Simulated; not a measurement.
**Computed properties of ZrB$_{2}$**

ZrB$_{2}$:
```yaml
crystal:
  lattice:
    - [3.16727, 0.00000, 0.00000]
    - [-1.58363, 2.74293, 0.00000]
    - [0.00000, 0.00000, 3.55203]
  atoms:
    - { symbol: Zr, position: [0.00000, 0.00000, 0.00000] }
    - { symbol: B, position: [0.33333, 0.66667, 0.50000] }
    - { symbol: B, position: [0.66667, 0.33333, 0.50000] }
```

Space group P6/mmm (No. 191); conventional cell a = 3.1673 Å, b = 3.1673 Å, c = 3.5520 Å, α = 90.00°, β = 90.00°, γ = 120.00°.

Method: the unnamed program at the r²SCAN level (PAW). The cell and atoms are relaxed at this level. Other levels are named where they apply.

Cell and energy:

```json
{
 "volume_per_atom": "10.29 Å³",
 "density": "6.07 g/cm³",
 "Formation energy from the elements (no fitted shifts)": "-1.07 eV/atom"
}
```

Electronic structure:

```json
{
 "electronic_character": "metallic (no gap)",
 "Density of states at the Fermi level": "0.09 states/eV per atom (mean over ±0.08 eV)",
 "Gap with spin–orbit coupling": "none (metallic)",
 "Z2 indices of the occupied bands with spin–orbit coupling": "0;(001)"
}
```

Mechanics:

```json
{
  "Bulk modulus (Birch–Murnaghan fit)": "242 GPa",
  "Pressure derivative B′": "3.9",
  "Elastic constants (relaxed ions, GPa)": "C11 = 579, C12 = 53.5, C13 = 120, C33 = 442, C44 = 256",
  "mechanical_stability": "stable (all eigenvalues of C positive)",
  "hill_bulk_and_shear_moduli": "243 and 239 GPa",
  "Young's modulus": "539 GPa",
  "Poisson's ratio": "0.13",
  "debye_temperature_from_the_elastic_constants": "941 K"
}
```

Phonons:

```json
{
  "highest_zone_centre_frequency": "23.24 THz",
  "zone_centre_stability": "no imaginary mode at Γ"
}
```

Charges:

```json
{
  "bader_charges": "Zr +1.64, B -0.82 e"
}
```

Measured values beside these (the calculation is for a static lattice, so differences also hold thermal and zero-point effects unless the basis says static lattice):

| quantity | measured | r²SCAN | basis and source |
|---|---|---|---|
| a (Å) | 3.170 | 3.167 | room temperature; as given in Yanhui Zhang, Alessandro Lunghi, Stefano Sanvito, Acta Materialia (2020), arXiv:1911.03307 |
| c (Å) | 3.532 | 3.552 | room temperature; as given in Yanhui Zhang, Alessandro Lunghi, Stefano Sanvito, Acta Materialia (2020), arXiv:1911.03307 |
| C11 (GPa) | 568 | 579 | room temperature; as given in Yanhui Zhang, Alessandro Lunghi, Stefano Sanvito, Acta Materialia (2020), arXiv:1911.03307 |
| C12 (GPa) | 57.0 | 53.5 | room temperature; as given in Yanhui Zhang, Alessandro Lunghi, Stefano Sanvito, Acta Materialia (2020), arXiv:1911.03307 |
| C13 (GPa) | 121 | 120 | room temperature; as given in Yanhui Zhang, Alessandro Lunghi, Stefano Sanvito, Acta Materialia (2020), arXiv:1911.03307 |
| C33 (GPa) | 441 | 442 | room temperature; as given in Yanhui Zhang, Alessandro Lunghi, Stefano Sanvito, Acta Materialia (2020), arXiv:1911.03307 |
| ΔH_f (eV/atom) | -1.11 | -1.07 | room temperature; 298 K; as given in Amanda Wang, Ryan Kingsbury, Matthew McDermott et al., Scientific Reports (2021), doi:10.1038/s41598-021-94550-5 |

The cell was relaxed with r²SCAN under the symmetry of its start. The run is not spin-polarised. As this level gives no gap, shear constants depend on the k-mesh and smearing (Fermi–Dirac, 0.1 eV here). As this level gives no gap, phonon frequencies hold no LO–TO term and depend on the k-mesh and smearing (Fermi–Dirac, 0.1 eV here). The references are the lowest solids computed at this level, not always the standard phases. Scalar-relativistic: spin–orbit coupling is off unless named, which matters more the heavier the elements.

Potentials: the earlier of the program's two PAW sets. The files were generated under PBE; for other functionals the program regenerates the frozen cores, and for LDA and PBEsol the local potential too.
